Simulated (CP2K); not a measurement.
# CH2S (methanethial): PBE/DZVP-MOLOPT-SR-GTH (core potential)

What is the energy change on altering one bond length of CH2S (methanethial) at PBE/DZVP-MOLOPT-SR-GTH (core potential)? 

Program for the calculation: CP2K 2026.2.

4 further runs of the same task are left out: 1 that didn't finish, 3 set aside as unsound or not needed.

**Experimental background.**

From NIST CCCBDB, for the gas: dipole moment 1.65 D.

How close the calculation comes is told below.

### Step 1. The structure to begin with

CH2S: 4 atoms, total charge 0, spin state singlet. SMILES: `C=S`. The coordinates come from a PBE0-D4/def2-TZVP relaxation.

Bond lengths: C1–S2 1.599 Å, C1–H3 1.090 Å, C1–H4 1.090 Å. Angles: S2–C1–H3 122.2°, S2–C1–H4 122.2°, H3–C1–H4 115.6°.

### Step 2. The energy at PBE/DZVP-MOLOPT-SR-GTH (core potential)

Contents of molecule.xyz:

```xyz
4

C     -0.096100    -0.033540    -0.040190
S      1.308390     0.456540     0.547110
H     -0.972060    -0.177290     0.593080
H     -0.240220    -0.245710    -1.100000
```

Contents of calc.inp:

```
&GLOBAL
    PROJECT_NAME calc
    RUN_TYPE ENERGY
    PRINT_LEVEL MEDIUM
&END GLOBAL
&FORCE_EVAL
    METHOD QUICKSTEP
    &DFT
        BASIS_SET_FILE_NAME BASIS_MOLOPT
        POTENTIAL_FILE_NAME GTH_POTENTIALS
        ! Quickstep
        &QS
            METHOD GPW
            EPS_DEFAULT 1.0E-10
        &END QS
        ! real-space grids
        &MGRID
            CUTOFF 400
            REL_CUTOFF 50
            NGRIDS 4
        &END MGRID
        ! cluster boundary conditions
        &POISSON
            PERIODIC NONE
            POISSON_SOLVER MULTIPOLE
        &END POISSON
        &SCF
            SCF_GUESS ATOMIC
            EPS_SCF 1.0E-06
            MAX_SCF 40
            &OT
                MINIMIZER DIIS
                PRECONDITIONER FULL_ALL
            &END OT
            &OUTER_SCF
                EPS_SCF 1.0E-06
                MAX_SCF 5
            &END OUTER_SCF
        &END SCF
        ! exchange and correlation
        &XC
            &XC_FUNCTIONAL PBE
            &END XC_FUNCTIONAL
        &END XC
        &PRINT
            &MOMENTS
                PERIODIC F
                REFERENCE COM
                MAX_MOMENT 1
            &END MOMENTS
            &MO_CUBES
                NLUMO 5
                NHOMO -1
                WRITE_CUBE F
            &END MO_CUBES
            &HIRSHFELD OFF
            &END HIRSHFELD
        &END PRINT
    &END DFT
    &SUBSYS
        ! vacuum box
        &CELL
            ABC 9.3 7.7 8.7
            PERIODIC NONE
        &END CELL
        &TOPOLOGY
            COORD_FILE_NAME molecule.xyz
            COORD_FILE_FORMAT XYZ
            &CENTER_COORDINATES
            &END CENTER_COORDINATES
        &END TOPOLOGY
        &KIND C
            BASIS_SET DZVP-MOLOPT-SR-GTH-q4
            POTENTIAL GTH-PBE-q4
        &END KIND
        &KIND S
            BASIS_SET DZVP-MOLOPT-SR-GTH-q6
            POTENTIAL GTH-PBE-q6
        &END KIND
        &KIND H
            BASIS_SET DZVP-MOLOPT-SR-GTH-q1
            POTENTIAL GTH-PBE-q1
        &END KIND
    &END SUBSYS
&END FORCE_EVAL
```

Launch:

```
OMP_NUM_THREADS=1 cp2k.psmp -i calc.inp -o calc.out
```

Standard output, shortened:

```text
CP2K| version string:                                       CP2K version 2026.2
[...]
 GLOBAL| Method name                                                        CP2K
[...]
 GLOBAL| Run type                                                         ENERGY
[...]
 DFT| Spin restricted Kohn-Sham (RKS) calculation                            RKS
 DFT| Multiplicity                                                             1
[...]
 DFT| Charge                                                                   0
[...]
 FUNCTIONAL| PBE:
 QS| Method:                                                                 GPW
[...]
 QS| Density cutoff [a.u.]:                                                200.0
[...]
 QS| Relative density cutoff [a.u.]:                                        25.0
[...]
                             - Atoms:                                          4
[...]
                             - Spherical basis functions:                     36
[...]
 Number of electrons:                                                         12
[...]
     1 OT DIIS     0.15E+00    0.8     0.34313238       -14.9547016457 -1.50E+01
[...]
     3 OT DIIS     0.15E+00    0.8     0.00000055       -17.0294603971 -4.34E-11
  *** SCF run converged in     3 steps ***
[...]
  Overlap energy of the core charge distribution:               0.00000078667654
  Self energy of the core charge distribution:                -40.33550942512213
  Core Hamiltonian energy:                                     10.56110474457302
  Hartree energy:                                              17.39729719131497
  Exchange-correlation energy:                                 -4.65235369453925
  Total energy:                                               -17.02946039709685
[...]
                     Mulliken Population Analysis
 #  Atom  Element  Kind  Atomic population                           Net charge
       1     C        1          4.126402                             -0.126402
       2     S        2          6.005703                             -0.005703
       3     H        3          0.934143                              0.065857
       4     H        3          0.933751                              0.066249
 # Total charge                             12.000000                 -0.000000
[...]
  Dipole moment [Debye]
    X= -0.1189761E+01 Y= -0.4177762E+00 Z= -0.5039116E+00  Total=      1.3579378
[...]
 HOMO - LUMO gap [eV] :    1.884511
 ENERGY| Total FORCE_EVAL ( QS ) energy [hartree]            -17.029460397096848
[...]
```

Wall time 38 s (1 thread of Arm Neoverse V1, shared host); peak memory 0.56 GiB.

### Step 3. The distorted shape

Contents of molecule.inp:

```
&GLOBAL
    PROJECT molecule
    RUN_TYPE ENERGY
    PRINT_LEVEL MEDIUM
&END GLOBAL
&FORCE_EVAL
    METHOD QS
    &DFT
        BASIS_SET_FILE_NAME BASIS_MOLOPT
        POTENTIAL_FILE_NAME GTH_POTENTIALS
        &QS
            METHOD GPW
            EPS_DEFAULT 1.0E-10
        &END QS
        &MGRID
            CUTOFF 400
            REL_CUTOFF 50
            NGRIDS 4
        &END MGRID
        &POISSON
            PERIODIC NONE
            POISSON_SOLVER MULTIPOLE
        &END POISSON
        &SCF
            SCF_GUESS ATOMIC
            EPS_SCF 1.0E-06
            MAX_SCF 150
            ADDED_MOS 3
            &DIAGONALIZATION
                ALGORITHM STANDARD
            &END DIAGONALIZATION
            &MIXING
                METHOD BROYDEN_MIXING
                ALPHA 0.3
                NBUFFER 8
            &END MIXING
        &END SCF
        &XC
            &XC_FUNCTIONAL PBE
            &END XC_FUNCTIONAL
        &END XC
        &PRINT
            &MOMENTS
                PERIODIC F
                REFERENCE COM
                MAX_MOMENT 1
            &END MOMENTS
            &MO ON
                ENERGIES T
                OCCUPATION_NUMBERS T
                NDIGITS 6
                &EACH
                    QS_SCF 0
                &END EACH
                ADD_LAST NUMERIC
            &END MO
            &HIRSHFELD OFF
            &END HIRSHFELD
        &END PRINT
    &END DFT
    &SUBSYS
        &CELL
            ABC 9.3 7.7 8.9
            PERIODIC NONE
        &END CELL
        &COORD
            C      4.385735     3.726961     4.742772
            S      5.790225     4.217041     5.330072
            H      3.509775     3.583211     5.376042
            H      4.219993     3.482959     3.523958
        &END COORD
        &KIND C
            BASIS_SET DZVP-MOLOPT-SR-GTH-q4
            POTENTIAL GTH-PBE-q4
        &END KIND
        &KIND S
            BASIS_SET DZVP-MOLOPT-SR-GTH-q6
            POTENTIAL GTH-PBE-q6
        &END KIND
        &KIND H
            BASIS_SET DZVP-MOLOPT-SR-GTH-q1
            POTENTIAL GTH-PBE-q1
        &END KIND
    &END SUBSYS
&END FORCE_EVAL
```

Launch:

```
OMP_NUM_THREADS=1 cp2k.psmp molecule.inp > molecule.out
```

Standard output, shortened:

```text
CP2K| version string:                                       CP2K version 2026.2
[...]
 GLOBAL| Method name                                                        CP2K
[...]
 GLOBAL| Run type                                                         ENERGY
[...]
 DFT| Spin restricted Kohn-Sham (RKS) calculation                            RKS
 DFT| Multiplicity                                                             1
[...]
 DFT| Charge                                                                   0
[...]
 FUNCTIONAL| PBE:
 QS| Method:                                                                 GPW
[...]
 QS| Density cutoff [a.u.]:                                                200.0
[...]
 QS| Relative density cutoff [a.u.]:                                        25.0
[...]
                             - Atoms:                                          4
[...]
                             - Spherical basis functions:                     36
[...]
 Number of electrons:                                                         12
[...]
     1 NoMix/Diag. 0.30E+00    0.8     0.83449576       -16.6526664853 -1.67E+01
[...]
    16 Broy./Diag. 0.30E+00    1.0     0.00000036       -17.0180899394  2.39E-06
  *** SCF run converged in    16 steps ***
[...]
  Overlap energy of the core charge distribution:               0.00000047986724
  Self energy of the core charge distribution:                -40.33550942512213
  Core Hamiltonian energy:                                     10.42779211293423
  Hartree energy:                                              17.49670704293306
  Exchange-correlation energy:                                 -4.60708015005810
  Total energy:                                               -17.01808993944571
[...]
                     Mulliken Population Analysis
 #  Atom  Element  Kind  Atomic population                           Net charge
       1     C        1          4.177024                             -0.177024
       2     S        2          6.010685                             -0.010685
       3     H        3          0.933086                              0.066914
       4     H        3          0.879205                              0.120795
 # Total charge                             12.000000                 -0.000000
[...]
  Dipole moment [Debye]
    X= -0.1137853E+01 Y= -0.4003579E+00 Z= -0.4877857E+00  Total=      1.3011264
 ENERGY| Total FORCE_EVAL ( QS ) energy [hartree]            -17.018089939445709
[...]
```

Wall time 16 s (1 thread of Arm Neoverse V1, shared host); peak memory 0.95 GiB.

### Step 4. Summary of results

At PBE/DZVP-MOLOPT-SR-GTH (core potential):

| quantity | value |
| --- | --- |
| first shape: total energy | -17.02946 Eh |
| first shape: dipole moment | 1.36 D |
| first shape: HOMO energy | -5.09 eV |
| first shape: LUMO energy | -3.21 eV |
| first shape: HOMO–LUMO gap | 1.88 eV |
| distorted shape: total energy | -17.01809 Eh |
| distorted shape: dipole moment | 1.30 D |
| distorted shape: HOMO energy | -5.10 eV |
| distorted shape: LUMO energy | -3.17 eV |
| distorted shape: HOMO–LUMO gap | 1.93 eV |
| energy change with the C1–H4 bond stretched from 1.090 to 1.254 Å | 0.309 eV |

With the C1–H4 bond stretched from 1.090 to 1.254 Å the energy rises by 0.31 eV (29.9 kJ/mol). The first shape isn't relaxed at this level, so the change isn't measured from a minimum. Experiment gives 1.65 D for the dipole moment (NIST CCCBDB), so the computed value is 0.29 D (18 %) too low.
